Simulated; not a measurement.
# NS (doublet): r2SCAN, PBE0, B3LYP over a scan of the distance N1–S2, cc-pVDZ

How well do these functionals follow the top wave-function level for NS (doublet) over a scan of the distance N1–S2?

Program: an electronic-structure code, Gaussian basis. Level of theory: cc-pVDZ, all electrons in the functionals. These are calculated values, not measurements.

The runs, in order: r2SCAN, PBE0, B3LYP, at 1.173 Å; 1.321 Å; 1.486 Å; 1.649 Å; 1.831 Å; 2.003 Å; 2.400 Å; 2.698 Å; 3.312 Å; 4.027 Å; 5.166 Å.

27 further runs of the same task are left out: 7 for a known fault of the program, 17 that didn't finish, 3 set aside as unsound or not needed.

## (1) The geometry

The geometry derives from a PBE0/def2-TZVP stationary point (not a proven minimum). One bond is set to the value named and the two fragments are kept rigid.

2 atoms, charge 0, spin multiplicity 2.

Atoms are counted from 1 here; the program's logs count them from 0.

Bond lengths: N1–S2 1.486 Å.

Coordinates:

```csv
atom,x (Å),y (Å),z (Å)
N1,0.00000,0.00000,0.00000
S2,0.00000,0.00000,1.48560
```

No dispersion term is added. B3LYP takes the VWN-RPA correlation.

The geometry shown and the zero of energy belong to the point 1.486 Å. The yardstick, UCCSDT(Q), and other wave-function levels (R restricted, U unrestricted, valence and pair active spaces) come from earlier runs.

## (2) r2SCAN, 1.173 Å

The input, in.yaml:

```yaml
crystal:
  periodic: [false, false, false]
  atoms:
    - {symbol: N, position_ang: [0.000000, 0.000000, 0.000000]}
    - {symbol: S, position_ang: [0.000000, 0.000000, 1.173000]}
basis:
  gaussian: {orbitals: cc-pVDZ}
magnetization: {spin_polarized: true, initial_magnetization: 1}
hamiltonian: {xc: {name: r2SCAN}}
```

Launch:

```bash
> dft run in.yaml --threads 1 --pin off --events-out ev --progress --plain --max-ram 2393MiB
```

Log, cut to the lines that bear on the results:

```text
Functional definition: r2SCAN
  name "r2SCAN"
  cite "Furness, Kaplan, Ning, Perdew & Sun, J. Phys. Chem. Lett. 11, 8208 (2020) doi:10.1021/acs.jpclett.0c02405"
  cite "Furness, Kaplan, Ning, Perdew & Sun, J. Phys. Chem. Lett. 11, 9248 (2020) doi:10.1021/acs.jpclett.0c03077"
  parent r2scan
[...]
330 factors; integrals over basis functions are off by at most 9.2e-4 eV
[...]
mean field -12314.61219679 eV, -452.5536510880 hartree, gradient 1.8e-5 eV, S^2 0.752856; 1 other end points of the search recorded, 0 dependent functions left out
reference -12314.61220117 eV, -452.5536512489 hartree; 12, 11 occupied and 20, 21 virtual orbitals, 330 factors
Total energy: -12314.61220117 eV, -452.5536512489 hartree
```

Wall time 1.1 s (1 thread of Intel Xeon Platinum 8488C, shared host).

From the report: ⟨S²⟩ of the determinant 0.753 (pure doublet: 0.75).

## (3) r2SCAN, 1.321 Å

The input, in.yaml:

```yaml
crystal:
  periodic: [false, false, false]
  atoms:
    - {symbol: N, position_ang: [0.000000, 0.000000, 0.000000]}
    - {symbol: S, position_ang: [0.000000, 0.000000, 1.321000]}
basis:
  gaussian: {orbitals: cc-pVDZ}
magnetization: {spin_polarized: true, initial_magnetization: 1}
hamiltonian: {xc: {name: r2SCAN}}
output: {forces: true}
```

Same command.

Log, cut to the lines that bear on the results:

```text
Functional definition: r2SCAN
  name "r2SCAN"
  cite "Furness, Kaplan, Ning, Perdew & Sun, J. Phys. Chem. Lett. 11, 8208 (2020) doi:10.1021/acs.jpclett.0c02405"
  cite "Furness, Kaplan, Ning, Perdew & Sun, J. Phys. Chem. Lett. 11, 9248 (2020) doi:10.1021/acs.jpclett.0c03077"
  parent r2scan
[...]
330 factors; integrals over basis functions are off by at most 1.4e-3 eV
[...]
mean field -12319.90095677 eV, -452.7480094326 hartree, gradient 3.4e-5 eV, S^2 0.753369; 1 other end points of the search recorded, 0 dependent functions left out
[...]
reference -12319.90096108 eV, -452.7480095909 hartree; 12, 11 occupied and 20, 21 virtual orbitals, 330 factors
Total energy: -12319.90096108 eV, -452.7480095909 hartree
Atom 0 at     0.000000     0.000000     0.000000 Å, force     0.000000     0.000000   -20.007518 eV/Å
Atom 1 at     0.000000     0.000000     1.321000 Å, force    -0.000000    -0.000000    20.007518 eV/Å
Dipole moment:    -0.000000    -0.000000     0.399443 e Å
```

It took 1.3 s on 1 thread of Intel Xeon Platinum 8488C, shared host.

From the report: ⟨S²⟩ of the determinant 0.753 (pure doublet: 0.75).

## (4) r2SCAN, 1.486 Å

The input, in.yaml:

```yaml
crystal:
  periodic: [false, false, false]
  atoms:
    - {symbol: N, position_ang: [0.000000, 0.000000, 0.000000]}
    - {symbol: S, position_ang: [0.000000, 0.000000, 1.485600]}
basis:
  gaussian: {orbitals: cc-pVDZ}
magnetization: {spin_polarized: true, initial_magnetization: 1}
hamiltonian: {xc: {name: r2SCAN}}
```

The command is unchanged.

Log, cut to the lines that bear on the results:

```text
Functional definition: r2SCAN
  name "r2SCAN"
  cite "Furness, Kaplan, Ning, Perdew & Sun, J. Phys. Chem. Lett. 11, 8208 (2020) doi:10.1021/acs.jpclett.0c02405"
  cite "Furness, Kaplan, Ning, Perdew & Sun, J. Phys. Chem. Lett. 11, 9248 (2020) doi:10.1021/acs.jpclett.0c03077"
  parent r2scan
[...]
330 factors; integrals over basis functions are off by at most 1.0e-3 eV
[...]
mean field -12321.52186438 eV, -452.8075766884 hartree, gradient 7.9e-5 eV, S^2 0.754670; 1 other end points of the search recorded, 0 dependent functions left out
reference -12321.52186864 eV, -452.8075768451 hartree; 12, 11 occupied and 20, 21 virtual orbitals, 330 factors
Total energy: -12321.52186864 eV, -452.8075768451 hartree
```

Run time: 1.1 s. Hardware: 1 thread of Intel Xeon Platinum 8488C, shared host.

From the report: ⟨S²⟩ of the determinant 0.755 (pure doublet: 0.75).

## (5) r2SCAN, 1.649 Å

in.yaml, as its differences from that of step 4:

```diff
@@ -4,3 +4,3 @@
     - {symbol: N, position_ang: [0.000000, 0.000000, 0.000000]}
-    - {symbol: S, position_ang: [0.000000, 0.000000, 1.485600]}
+    - {symbol: S, position_ang: [0.000000, 0.000000, 1.649000]}
 basis:
```

Same command.

Log, cut to the lines that bear on the results:

```text
Functional definition: r2SCAN
  name "r2SCAN"
  cite "Furness, Kaplan, Ning, Perdew & Sun, J. Phys. Chem. Lett. 11, 8208 (2020) doi:10.1021/acs.jpclett.0c02405"
  cite "Furness, Kaplan, Ning, Perdew & Sun, J. Phys. Chem. Lett. 11, 9248 (2020) doi:10.1021/acs.jpclett.0c03077"
  parent r2scan
[...]
332 factors; integrals over basis functions are off by at most 1.2e-3 eV
[...]
mean field -12321.23582103 eV, -452.7970647893 hartree, gradient 2.7e-5 eV, S^2 0.772776; 3 other end points of the search recorded, 0 dependent functions left out
reference -12321.23582532 eV, -452.7970649471 hartree; 12, 11 occupied and 20, 21 virtual orbitals, 332 factors
Total energy: -12321.23582532 eV, -452.7970649471 hartree
```

It took 1.5 s on 1 thread of Intel Xeon Platinum 8488C, shared host.

From the report: ⟨S²⟩ of the determinant 0.773 (pure doublet: 0.75).

From 1.486 Å: +0.286 eV.

## (6) r2SCAN, 1.831 Å

in.yaml, as its differences from that of step 5:

```diff
@@ -4,3 +4,3 @@
     - {symbol: N, position_ang: [0.000000, 0.000000, 0.000000]}
-    - {symbol: S, position_ang: [0.000000, 0.000000, 1.649000]}
+    - {symbol: S, position_ang: [0.000000, 0.000000, 1.831000]}
 basis:
```

The command is unchanged.

Log, cut to the lines that bear on the results:

```text
Functional definition: r2SCAN
  name "r2SCAN"
  cite "Furness, Kaplan, Ning, Perdew & Sun, J. Phys. Chem. Lett. 11, 8208 (2020) doi:10.1021/acs.jpclett.0c02405"
  cite "Furness, Kaplan, Ning, Perdew & Sun, J. Phys. Chem. Lett. 11, 9248 (2020) doi:10.1021/acs.jpclett.0c03077"
  parent r2scan
[...]
332 factors; integrals over basis functions are off by at most 1.4e-3 eV
[...]
mean field -12320.23223047 eV, -452.7601835165 hartree, gradient 2.8e-5 eV, S^2 1.131924; 3 other end points of the search recorded, 0 dependent functions left out
reference -12320.23223487 eV, -452.7601836783 hartree; 12, 11 occupied and 20, 21 virtual orbitals, 332 factors
Total energy: -12320.23223487 eV, -452.7601836783 hartree
```

Run time: 1.7 s. Hardware: 1 thread of Intel Xeon Platinum 8488C, shared host.

From the report: ⟨S²⟩ of the determinant 1.132 (pure doublet: 0.75).

From 1.486 Å: +1.290 eV.

## (7) r2SCAN, 2.003 Å

in.yaml, as its differences from that of step 6:

```diff
@@ -4,3 +4,3 @@
     - {symbol: N, position_ang: [0.000000, 0.000000, 0.000000]}
-    - {symbol: S, position_ang: [0.000000, 0.000000, 1.831000]}
+    - {symbol: S, position_ang: [0.000000, 0.000000, 2.003000]}
 basis:
```

The command is unchanged.

Log, cut to the lines that bear on the results:

```text
Functional definition: r2SCAN
  name "r2SCAN"
  cite "Furness, Kaplan, Ning, Perdew & Sun, J. Phys. Chem. Lett. 11, 8208 (2020) doi:10.1021/acs.jpclett.0c02405"
  cite "Furness, Kaplan, Ning, Perdew & Sun, J. Phys. Chem. Lett. 11, 9248 (2020) doi:10.1021/acs.jpclett.0c03077"
  parent r2scan
[...]
330 factors; integrals over basis functions are off by at most 1.2e-3 eV
[...]
mean field -12319.33258998 eV, -452.7271223383 hartree, gradient 8.5e-5 eV, S^2 1.468591; 4 other end points of the search recorded, 0 dependent functions left out
reference -12319.33259452 eV, -452.7271225052 hartree; 12, 11 occupied and 20, 21 virtual orbitals, 330 factors
Total energy: -12319.33259452 eV, -452.7271225052 hartree
```

It took 2.2 s on 1 thread of Intel Xeon Platinum 8488C, shared host.

From the report: ⟨S²⟩ of the determinant 1.469 (pure doublet: 0.75). The determinant is far from a pure spin state, so its energy mixes those of several spin states (harmless only where they are near-degenerate, as at dissociation).

From 1.486 Å: +2.189 eV.

## (8) r2SCAN, 2.400 Å

The input, in.yaml:

```yaml
crystal:
  periodic: [false, false, false]
  atoms:
    - {symbol: N, position_ang: [0.000000, 0.000000, 0.000000]}
    - {symbol: S, position_ang: [0.000000, 0.000000, 2.400000]}
basis:
  gaussian: {orbitals: cc-pVDZ}
magnetization: {spin_polarized: true, initial_magnetization: 1}
hamiltonian: {xc: {name: r2SCAN}}
output: {forces: true}
```

Same command.

Log, cut to the lines that bear on the results:

```text
Functional definition: r2SCAN
  name "r2SCAN"
  cite "Furness, Kaplan, Ning, Perdew & Sun, J. Phys. Chem. Lett. 11, 8208 (2020) doi:10.1021/acs.jpclett.0c02405"
  cite "Furness, Kaplan, Ning, Perdew & Sun, J. Phys. Chem. Lett. 11, 9248 (2020) doi:10.1021/acs.jpclett.0c03077"
  parent r2scan
[...]
330 factors; integrals over basis functions are off by at most 7.0e-4 eV
[...]
mean field -12317.92830300 eV, -452.6755157434 hartree, gradient 1.5e-5 eV, S^2 2.076230; 6 other end points of the search recorded, 0 dependent functions left out
[...]
reference -12317.92830799 eV, -452.6755159269 hartree; 12, 11 occupied and 20, 21 virtual orbitals, 330 factors
Total energy: -12317.92830799 eV, -452.6755159269 hartree
Atom 0 at     0.000000     0.000000     0.000000 Å, force     0.000000     0.000000     2.232545 eV/Å
Atom 1 at     0.000000     0.000000     2.400000 Å, force    -0.000000    -0.000000    -2.232545 eV/Å
Dipole moment:     0.000000    -0.000000    -0.010374 e Å
```

Wall time 2.5 s (1 thread of Intel Xeon Platinum 8488C, shared host).

From the report: ⟨S²⟩ of the determinant 2.076 (pure doublet: 0.75). The determinant is far from a pure spin state, so its energy mixes those of several spin states (harmless only where they are near-degenerate, as at dissociation).

From 1.486 Å: +3.594 eV.

## (9) r2SCAN, 2.698 Å

The input, in.yaml:

```yaml
crystal:
  periodic: [false, false, false]
  atoms:
    - {symbol: N, position_ang: [0.000000, 0.000000, 0.000000]}
    - {symbol: S, position_ang: [0.000000, 0.000000, 2.698000]}
basis:
  gaussian: {orbitals: cc-pVDZ}
magnetization: {spin_polarized: true, initial_magnetization: 1}
hamiltonian: {xc: {name: r2SCAN}}
```

The command is unchanged.

Log, cut to the lines that bear on the results:

```text
Functional definition: r2SCAN
  name "r2SCAN"
  cite "Furness, Kaplan, Ning, Perdew & Sun, J. Phys. Chem. Lett. 11, 8208 (2020) doi:10.1021/acs.jpclett.0c02405"
  cite "Furness, Kaplan, Ning, Perdew & Sun, J. Phys. Chem. Lett. 11, 9248 (2020) doi:10.1021/acs.jpclett.0c03077"
  parent r2scan
[...]
332 factors; integrals over basis functions are off by at most 4.4e-4 eV
[...]
mean field -12317.47947503 eV, -452.6590216199 hartree, gradient 1.5e-6 eV, S^2 2.448396; 9 other end points of the search recorded, 0 dependent functions left out
reference -12317.47948021 eV, -452.6590218104 hartree; 12, 11 occupied and 20, 21 virtual orbitals, 332 factors
Total energy: -12317.47948021 eV, -452.6590218104 hartree
```

Run time: 3.8 s. Hardware: 1 thread of Intel Xeon Platinum 8488C, shared host.

From the report: ⟨S²⟩ of the determinant 2.448 (pure doublet: 0.75). The determinant is far from a pure spin state, so its energy mixes those of several spin states (harmless only where they are near-degenerate, as at dissociation).

From 1.486 Å: +4.042 eV.

## (10) r2SCAN, 3.312 Å

The input, in.yaml:

```yaml
crystal:
  periodic: [false, false, false]
  atoms:
    - {symbol: N, position_ang: [0.000000, 0.000000, 0.000000]}
    - {symbol: S, position_ang: [0.000000, 0.000000, 3.312000]}
basis:
  gaussian: {orbitals: cc-pVDZ}
magnetization: {spin_polarized: true, initial_magnetization: 1}
hamiltonian: {xc: {name: r2SCAN}}
output: {forces: true}
```

The command is unchanged.

Log, cut to the lines that bear on the results:

```text
Functional definition: r2SCAN
  name "r2SCAN"
  cite "Furness, Kaplan, Ning, Perdew & Sun, J. Phys. Chem. Lett. 11, 8208 (2020) doi:10.1021/acs.jpclett.0c02405"
  cite "Furness, Kaplan, Ning, Perdew & Sun, J. Phys. Chem. Lett. 11, 9248 (2020) doi:10.1021/acs.jpclett.0c03077"
  parent r2scan
[...]
333 factors; integrals over basis functions are off by at most 1.2e-4 eV
[...]
mean field -12317.18598075 eV, -452.6482359039 hartree, gradient 9.1e-6 eV, S^2 2.703149; 7 other end points of the search recorded, 0 dependent functions left out
[...]
reference -12317.18598612 eV, -452.6482361014 hartree; 12, 11 occupied and 20, 21 virtual orbitals, 333 factors
Total energy: -12317.18598612 eV, -452.6482361014 hartree
Atom 0 at     0.000000     0.000000     0.000000 Å, force    -0.000000     0.000000     0.210083 eV/Å
Atom 1 at     0.000000     0.000000     3.312000 Å, force     0.000000    -0.000000    -0.210083 eV/Å
Dipole moment:    -0.000000    -0.000000    -0.029716 e Å
```

Run time: 2.9 s. Hardware: 1 thread of Intel Xeon Platinum 8488C, shared host.

From the report: ⟨S²⟩ of the determinant 2.703 (pure doublet: 0.75). The determinant is far from a pure spin state, so its energy mixes those of several spin states (harmless only where they are near-degenerate, as at dissociation).

From 1.486 Å: +4.336 eV.

## (11) r2SCAN, 4.027 Å

The input, in.yaml:

```yaml
crystal:
  periodic: [false, false, false]
  atoms:
    - {symbol: N, position_ang: [0.000000, 0.000000, 0.000000]}
    - {symbol: S, position_ang: [0.000000, 0.000000, 4.027000]}
basis:
  gaussian: {orbitals: cc-pVDZ}
magnetization: {spin_polarized: true, initial_magnetization: 1}
hamiltonian: {xc: {name: r2SCAN}}
```

Same command.

Log, cut to the lines that bear on the results:

```text
Functional definition: r2SCAN
  name "r2SCAN"
  cite "Furness, Kaplan, Ning, Perdew & Sun, J. Phys. Chem. Lett. 11, 8208 (2020) doi:10.1021/acs.jpclett.0c02405"
  cite "Furness, Kaplan, Ning, Perdew & Sun, J. Phys. Chem. Lett. 11, 9248 (2020) doi:10.1021/acs.jpclett.0c03077"
  parent r2scan
[...]
329 factors; integrals over basis functions are off by at most 1.6e-4 eV
[...]
mean field -12317.11169069 eV, -452.6455057945 hartree, gradient 4.5e-6 eV, S^2 2.750959; 6 other end points of the search recorded, 0 dependent functions left out
reference -12317.11169648 eV, -452.6455060076 hartree; 12, 11 occupied and 20, 21 virtual orbitals, 329 factors
Total energy: -12317.11169648 eV, -452.6455060076 hartree
```

Run time: 4.1 s. Hardware: 1 thread of Intel Xeon Platinum 8488C, shared host.

From the report: ⟨S²⟩ of the determinant 2.751 (pure doublet: 0.75). The determinant is far from a pure spin state, so its energy mixes those of several spin states (harmless only where they are near-degenerate, as at dissociation).

From 1.486 Å: +4.410 eV.

## (12) r2SCAN, 5.166 Å

The input, in.yaml:

```yaml
crystal:
  periodic: [false, false, false]
  atoms:
    - {symbol: N, position_ang: [0.000000, 0.000000, 0.000000]}
    - {symbol: S, position_ang: [0.000000, 0.000000, 5.166000]}
basis:
  gaussian: {orbitals: cc-pVDZ}
magnetization: {spin_polarized: true, initial_magnetization: 1}
hamiltonian: {xc: {name: r2SCAN}}
output: {forces: true}
```

Same command.

Log, cut to the lines that bear on the results:

```text
Functional definition: r2SCAN
  name "r2SCAN"
  cite "Furness, Kaplan, Ning, Perdew & Sun, J. Phys. Chem. Lett. 11, 8208 (2020) doi:10.1021/acs.jpclett.0c02405"
  cite "Furness, Kaplan, Ning, Perdew & Sun, J. Phys. Chem. Lett. 11, 9248 (2020) doi:10.1021/acs.jpclett.0c03077"
  parent r2scan
[...]
328 factors; integrals over basis functions are off by at most 1.2e-4 eV
[...]
mean field -12317.09685958 eV, -452.6449607616 hartree, gradient 3.9e-7 eV, S^2 2.756920; 14 other end points of the search recorded, 0 dependent functions left out
[...]
reference -12317.09686630 eV, -452.6449610084 hartree; 12, 11 occupied and 20, 21 virtual orbitals, 328 factors
Total energy: -12317.09686630 eV, -452.6449610084 hartree
Atom 0 at     0.000000     0.000000     0.000000 Å, force     0.000000     0.000000     0.001136 eV/Å
Atom 1 at     0.000000     0.000000     5.166000 Å, force     0.000000    -0.000000    -0.001136 eV/Å
Dipole moment:    -0.000000     0.000240    -0.000746 e Å
```

It took 20 s on 1 thread of Intel Xeon Platinum 8488C, shared host.

From the report: ⟨S²⟩ of the determinant 2.757 (pure doublet: 0.75). The determinant is far from a pure spin state, so its energy mixes those of several spin states (harmless only where they are near-degenerate, as at dissociation).

From 1.486 Å: +4.425 eV.

## (13) PBE0, 1.173 Å

The input, in.yaml:

```yaml
crystal:
  periodic: [false, false, false]
  atoms:
    - {symbol: N, position_ang: [0.000000, 0.000000, 0.000000]}
    - {symbol: S, position_ang: [0.000000, 0.000000, 1.173000]}
basis:
  gaussian: {orbitals: cc-pVDZ}
magnetization: {spin_polarized: true, initial_magnetization: 1}
hamiltonian: {xc: {name: PBE0}}
output: {orbitals: {seedname: orbitals}}
```

The command is unchanged.

Log, cut to the lines that bear on the results:

```text
Functional definition: PBE0
  name "PBE0"
  cite "Adamo & Barone, J. Chem. Phys. 110, 6158 (1999) doi:10.1063/1.478522"
  cite "Perdew, Burke & Ernzerhof, Phys. Rev. Lett. 77, 3865 (1996) doi:10.1103/PhysRevLett.77.3865"
  parent pbe
[...]
330 factors; integrals over basis functions are off by at most 9.2e-4 eV
[...]
mean field -12310.76878298 eV, -452.4124082358 hartree, gradient 7.9e-5 eV, S^2 0.752818; 0 other end points of the search recorded, 0 dependent functions left out
reference -12310.76879491 eV, -452.4124086743 hartree; 12, 11 occupied and 20, 21 virtual orbitals, 330 factors
Total energy: -12310.76879491 eV, -452.4124086743 hartree
```

Run time: 0.54 s. Hardware: 1 thread of Intel Xeon Platinum 8488C, shared host.

From the report: ⟨S²⟩ of the determinant 0.753 (pure doublet: 0.75).

## (14) PBE0, 1.321 Å

The input, in.yaml:

```yaml
crystal:
  periodic: [false, false, false]
  atoms:
    - {symbol: N, position_ang: [0.000000, 0.000000, 0.000000]}
    - {symbol: S, position_ang: [0.000000, 0.000000, 1.321000]}
basis:
  gaussian: {orbitals: cc-pVDZ}
magnetization: {spin_polarized: true, initial_magnetization: 1}
hamiltonian: {xc: {name: PBE0}}
output: {forces: true, orbitals: {seedname: orbitals}}
```

Launched as before.

Log, cut to the lines that bear on the results:

```text
Functional definition: PBE0
  name "PBE0"
  cite "Adamo & Barone, J. Chem. Phys. 110, 6158 (1999) doi:10.1063/1.478522"
  cite "Perdew, Burke & Ernzerhof, Phys. Rev. Lett. 77, 3865 (1996) doi:10.1103/PhysRevLett.77.3865"
  parent pbe
[...]
330 factors; integrals over basis functions are off by at most 1.4e-3 eV
[...]
mean field -12315.98161727 eV, -452.6039763624 hartree, gradient 1.6e-5 eV, S^2 0.753659; 0 other end points of the search recorded, 0 dependent functions left out
[...]
reference -12315.98162944 eV, -452.6039768098 hartree; 12, 11 occupied and 20, 21 virtual orbitals, 330 factors
Total energy: -12315.98162944 eV, -452.6039768098 hartree
Atom 0 at     0.000000     0.000000     0.000000 Å, force     0.000000     0.000000   -19.484261 eV/Å
Atom 1 at     0.000000     0.000000     1.321000 Å, force    -0.000000    -0.000000    19.484261 eV/Å
Dipole moment:    -0.000000    -0.000000     0.404459 e Å
```

Run time: 0.63 s. Hardware: 1 thread of Intel Xeon Platinum 8488C, shared host.

From the report: ⟨S²⟩ of the determinant 0.754 (pure doublet: 0.75).

## (15) PBE0, 1.486 Å

The input, in.yaml:

```yaml
crystal:
  periodic: [false, false, false]
  atoms:
    - {symbol: N, position_ang: [0.000000, 0.000000, 0.000000]}
    - {symbol: S, position_ang: [0.000000, 0.000000, 1.485600]}
basis:
  gaussian: {orbitals: cc-pVDZ}
magnetization: {spin_polarized: true, initial_magnetization: 1}
hamiltonian: {xc: {name: PBE0}}
output: {orbitals: {seedname: orbitals}}
```

Launched as before.

Log, cut to the lines that bear on the results:

```text
Functional definition: PBE0
  name "PBE0"
  cite "Adamo & Barone, J. Chem. Phys. 110, 6158 (1999) doi:10.1063/1.478522"
  cite "Perdew, Burke & Ernzerhof, Phys. Rev. Lett. 77, 3865 (1996) doi:10.1103/PhysRevLett.77.3865"
  parent pbe
[...]
330 factors; integrals over basis functions are off by at most 1.0e-3 eV
[...]
mean field -12317.51266843 eV, -452.6602414548 hartree, gradient 1.1e-5 eV, S^2 0.756447; 0 other end points of the search recorded, 0 dependent functions left out
reference -12317.51268093 eV, -452.6602419142 hartree; 12, 11 occupied and 20, 21 virtual orbitals, 330 factors
Total energy: -12317.51268093 eV, -452.6602419142 hartree
```

It took 0.6 s on 1 thread of Intel Xeon Platinum 8488C, shared host.

From the report: ⟨S²⟩ of the determinant 0.756 (pure doublet: 0.75).

(Part 1 of 3 ends here.)
